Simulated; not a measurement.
## Property card for GeO2

GeO2:
```
CELL_PARAMETERS angstrom
      4.41246     0.00000     0.00000
      0.00000     4.41246     0.00000
      0.00000     0.00000     2.87074
ATOMIC_POSITIONS crystal
  Ge 0.50000 0.50000 0.50000
  Ge 0.00000 0.00000 0.00000
  O  0.69397 0.69397 0.00000
  O  0.30603 0.30603 0.00000
  O  0.80603 0.19397 0.50000
  O  0.19397 0.80603 0.50000
```

Space group P4_2/mnm (No. 136), rutile; conventional cell a = b = 4.412 Å, c = 2.871 Å, α = β = γ = 90.00°.

Method: plane-wave PAW r²SCAN. Geometry: relaxed at this level of theory. Other levels are named where they apply.

**Cell and energy**

* **Volume per atom**: 9.32 Å³
* **Density**: 6.22 g/cm³
* **Formation energy from the elements (no fitted shifts)**: -172 kJ/mol-atom

**Electronic structure**

- Band gap = 2.49 eV (direct)
- Valence-band maximum = at Γ
- Conduction-band minimum = at Γ
- Electron effective mass = 0.23, 0.28, 0.28 mₑ (principal values)
- Electron effective mass with spin–orbit coupling = 0.23, 0.28, 0.28 mₑ (principal values)
- Hole effective mass = 1.1, 1.1, 1.7 mₑ (principal values)
- Hole effective mass with spin–orbit coupling = 1.1, 1.1, 1.7 mₑ (principal values)
- HSE06 gap on the r²SCAN cell = 3.72 eV
- Gap with spin–orbit coupling = 2.50 eV

**Mechanics**

* **Bulk modulus (Birch–Murnaghan fit)**: 239 GPa
* **Pressure derivative B′**: 6.0
* **Elastic constants (relaxed ions, GPa)**: C11 = 327, C12 = 185, C13 = 180, C33 = 586, C44 = 157, C66 = 261
* **Mechanical stability**: stable (all eigenvalues of C positive)
* **Hill bulk and shear moduli**: 252 and 148 GPa
* **Young's modulus**: 371 GPa
* **Poisson's ratio**: 0.25
* **Debye temperature from the elastic constants**: 766 K

**Dielectric response**

Electronic dielectric constant ε∞ (DFPT): 3.91 (xx = yy), 4.23 (zz)
Static dielectric constant ε0 (ions relaxed, cell fixed): 14.3 (xx = yy), 10.5 (zz)
Born charges (a third of the trace): Ge +4.23, O -2.11 e

**Phonons**

- Highest zone-centre frequency (without LO–TO term) = 855 cm⁻¹
- Zone-centre stability = no imaginary mode at Γ

**Charges**

- Bader charges = Ge +2.60, O -1.30 e

Measured values beside these (the calculation is for a static lattice, so differences also hold thermal and zero-point effects unless the basis says static lattice):

| quantity | measured | r²SCAN | basis and source |
|---|---|---|---|
| gap (eV) | 4.68 | 2.49 (2.50 with spin–orbit coupling); HSE06 3.72 | direct (forbidden), UV absorption; temperature not stated; as given in Kelsey A. Mengle, Sieun Chae, Emmanouil Kioupakis, Journal of Applied Physics (2019), arXiv:1905.10301 |
| a (Å) | 4.397 | 4.412 | temperature not stated; as given in Shoichiro Saito, Tomoya Ono, Japanese Journal of Applied Physics (2011), arXiv:1008.4998 |
| c (Å) | 2.862 | 2.871 | room temperature; as given in Zenji Hiroi, Progress in Solid State Chemistry (2015), arXiv:1503.02262 |
| C11 (GPa) | 337 | 327 | temperature not stated; as given in Cem Sevik, Ceyhun Bulutay, Journal of Materials Science (2007), arXiv:cond-mat/0610176 |
| C12 (GPa) | 188 | 185 | temperature not stated; as given in Cem Sevik, Ceyhun Bulutay, Journal of Materials Science (2007), arXiv:cond-mat/0610176 |
| C13 (GPa) | 187 | 180 | temperature not stated; as given in Cem Sevik, Ceyhun Bulutay, Journal of Materials Science (2007), arXiv:cond-mat/0610176 |
| C33 (GPa) | 599 | 586 | temperature not stated; as given in Cem Sevik, Ceyhun Bulutay, Journal of Materials Science (2007), arXiv:cond-mat/0610176 |
| C44 (GPa) | 162 | 157 | temperature not stated; as given in Cem Sevik, Ceyhun Bulutay, Journal of Materials Science (2007), arXiv:cond-mat/0610176 |

The cell was relaxed with r²SCAN under the symmetry of its start. The references are the lowest solids computed at this level, not always the standard phases (solids in place of the gases). Scalar-relativistic: spin–orbit coupling is off unless named, which matters more the heavier the elements.

Potentials: the earlier of the program's two PAW sets. The files were generated under PBE; for other functionals the program regenerates the frozen cores, and for LDA and PBEsol the local potential too.
